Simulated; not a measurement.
# CH5Al (triplet): trial inputs and their diagnosis at distance Al1–H4 along a hydrogen transfer = 1.943 Å

1 input is run for CH5Al (triplet) as typed; the log has to tell whether the result can be used and what must change.

Program: an electronic-structure code, Gaussian basis. Level of theory: the settings change from run to run. These are calculated values, not measurements.

## Step 1: What is computed

The geometry derives from fragments relaxed apart (PBE0/def2-TZVP) and kept rigid, so it is no stationary point. A hydrogen atom is moved between rigid fragments.

7 atoms, charge 0, spin multiplicity 3.

Atoms are counted from 1 here; the program's logs count them from 0.

Bond lengths: Al1–H2 1.586 Å, Al1–H3 1.586 Å, Al1–H4 1.943 Å, H4–C5 1.149 Å, C5–H6 1.079 Å, C5–H7 1.079 Å. Angles: H2–Al1–H3 120.0°, H2–Al1–H4 120.0°, H3–Al1–H4 120.0°, Al1–H4–C5 180.0°, H4–C5–H6 112.6°, H4–C5–H7 112.6°, H6–C5–H7 134.8°.

Geometry (Å):

```xyz
7
charge 0, multiplicity 3
Al   -1.0121    0.0000    0.0000
H    -1.8050    1.3734    0.0000
H    -1.8050   -1.3734    0.0000
H     0.9309    0.0000    0.0000
C     2.0799    0.0000    0.0000
H     2.4943    0.0000    0.9962
H     2.4943    0.0000   -0.9962
```

## Step 2: Try 1

The input, in.yaml:

```yaml
crystal:
  periodic: [false, false, false]
  atoms:
    - {symbol: Al, position_ang: [-1.505046, 1.373384, 0.000000]}
    - {symbol: H, position_ang: [-1.805046, 1.373384, 0.000000]}
    - {symbol: H, position_ang: [-1.805046, -1.373384, 0.000000]}
    - {symbol: H, position_ang: [0.930878, 0.000000, 0.000000]}
    - {symbol: C, position_ang: [2.079878, 0.000000, 0.000000]}
    - {symbol: H, position_ang: [2.494346, 0.000000, 0.996161]}
    - {symbol: H, position_ang: [2.494346, 0.000000, -0.996161]}
basis:
  gaussian: {orbitals: 6-31G}
magnetization: {spin_polarized: false, initial_magnetization: 2}
correlation: {method: bccd, electrons: all}
```

Run with:

```sh
> dft run in.yaml --threads 1 --pin off --events-out ev --progress --plain --max-ram 2393MiB
```

Output:

```text
Functional definition: HF
  name "HF"
  cite "Fock, Z. Phys. 61, 126 (1930) doi:10.1007/BF01340294"
  parent pbe
  exchange = exact_x
  correlation = 0
429 factors; integrals over basis functions are off by at most 2.9e-4 eV
mean field evaluation 1: about -7520.0008 eV, gradient 2.1e1 eV
mean field evaluation 2: about -7519.9997 eV, gradient 2.1e1 eV
mean field evaluation 4: about -7522.3900 eV, gradient 1.2e1 eV
mean field evaluation 8: about -7522.9736 eV, gradient 8.0e-1 eV
mean field evaluation 16: about -7522.9765 eV, gradient 2.3e-6 eV
mean field evaluation 32: about -7522.4313 eV, gradient 5.9e-6 eV
mean field evaluation 64: about -7521.7045 eV, gradient 1.4e0 eV
mean field evaluation 96: about -7522.3457 eV, gradient 8.6e-2 eV
mean field evaluation 128: about -7518.4483 eV, gradient 4.3e0 eV
mean field evaluation 160: about -7516.6433 eV, gradient 2.2e1 eV
mean field evaluation 192: about -7522.3957 eV, gradient 1.2e0 eV
mean field evaluation 224: about -7517.7862 eV, gradient 5.9e0 eV
mean field evaluation 256: about -7521.5029 eV, gradient 2.7e-4 eV
mean field evaluation 288: about -7522.3196 eV, gradient 2.3e0 eV
mean field evaluation 320: about -7521.5037 eV, gradient 8.8e-2 eV
mean field evaluation 352: about -7519.2502 eV, gradient 1.8e0 eV
mean field evaluation 384: about -7522.3350 eV, gradient 5.4e-1 eV
mean field evaluation 416: about -7518.8300 eV, gradient 7.2e0 eV
mean field evaluation 448: about -7518.8347 eV, gradient 5.8e0 eV
mean field evaluation 480: about -7518.7920 eV, gradient 1.1e1 eV
mean field -7522.97646283 eV, -276.4642857523 hartree, gradient 2.3e-6 eV, S^2 2.000000; 12 other end points of the search recorded, 0 dependent functions left out
mean field evaluation 512: about -7524.2051 eV, gradient 4.7e-3 eV
mean field evaluation 544: about -7524.2063 eV, gradient 3.2e-5 eV
mean field evaluation 576: about -7523.0687 eV, gradient 4.2e-2 eV
mean field evaluation 608: about -7524.0012 eV, gradient 3.6e-1 eV
mean field evaluation 640: about -7524.0540 eV, gradient 1.5e-1 eV
mean field evaluation 672: about -7523.6399 eV, gradient 7.7e-2 eV
mean field evaluation 704: about -7524.2063 eV, gradient 9.4e-5 eV
determinant -7522.97646283 eV, -276.4642857523 hartree, with singles and doubles -7528.02908483 eV, -276.6499661860 hartree
determinant -7522.43126909 eV, -276.4442502519 hartree, with singles and doubles -7526.47883027 eV, -276.5929953817 hartree
determinant -7522.34594989 eV, -276.4411148292 hartree, with singles and doubles -7527.45552761 eV, -276.6288883470 hartree
determinant -7522.04913803 eV, -276.4302071945 hartree, with singles and doubles -7527.77868805 eV, -276.6407642741 hartree
determinant -7521.71992367 eV, -276.4181087898 hartree, with singles and doubles -7525.75646480 eV, -276.5664489405 hartree
determinant -7521.50285120 eV, -276.4101315240 hartree, with singles and doubles -7525.57560728 eV, -276.5598025493 hartree
determinant -7522.97646283 eV, -276.4642857523 hartree, with singles and doubles -7528.04277300 eV, -276.6504692170 hartree
determinant -7522.04913803 eV, -276.4302071945 hartree, with singles and doubles -7528.06205865 eV, -276.6511779515 hartree
determinant -7522.64487652 eV, -276.4521001804 hartree, with singles and doubles -7528.03166038 eV, -276.6500608357 hartree
determinant -7522.64487652 eV, -276.4521001804 hartree, with singles and doubles -7528.04980890 eV, -276.6507277818 hartree
unrestricted determinant -7524.20629135 eV, -276.5094811170 hartree, S^2 2.8242
reference -7522.97646283 eV, -276.4642857523 hartree; 13, 11 occupied and 19, 21 virtual orbitals, 429 factors
second order -3.55707330 eV of doubles, -0.05381099 eV of singles
cycle   1  -5.10058623 eV  change   -3.4e-2 eV  update   4.6e-2
cycle   2  -5.09004522 eV  change    1.1e-2 eV  update   1.9e-2
cycle   3  -5.08322198 eV  change    6.8e-3 eV  update   9.6e-3
cycle   4  -5.07726527 eV  change    6.0e-3 eV  update   7.3e-3
cycle   5  -5.07802532 eV  change   -7.6e-4 eV  update   5.0e-3
cycle   6  -5.07746577 eV  change    5.6e-4 eV  update   2.7e-3
cycle   7  -5.07679513 eV  change    6.7e-4 eV  update   1.5e-3
cycle   8  -5.07617148 eV  change    6.2e-4 eV  update   1.1e-3
cycle   9  -5.07464700 eV  change    1.5e-3 eV  update   8.2e-4
cycle  10  -5.07382091 eV  change    8.3e-4 eV  update   4.6e-4
cycle  11  -5.07345591 eV  change    3.6e-4 eV  update   1.6e-4
cycle  12  -5.07335090 eV  change    1.1e-4 eV  update   7.1e-5
cycle  13  -5.07333723 eV  change    1.4e-5 eV  update   4.1e-5
cycle  14  -5.07330959 eV  change    2.8e-5 eV  update   2.7e-5
cycle  15  -5.07329452 eV  change    1.5e-5 eV  update   1.9e-5
Total energy: -7528.04975734 eV, -276.6507258869 hartree
```

It took 7.5 s on 1 thread of Arm Neoverse V2, shared host.

Diagnosis: The run converged, which proves nothing about the input. One atom lies on top of another. The shortest distance is 0.30 Å, against 1.08 Å in the geometry of step 1. Its energy belongs to another geometry. To mend it, restore its position.

## Step 3: Summary

```
try               level      ended                            cause   time
  1  BCCD on ROHF/6-31G  converged  one atom lies on top of another  7.5 s
```

1 converged. The input that converges on a wrong geometry or spin is the dangerous one: no error points at it, so geometry and ⟨S²⟩ have to be checked.
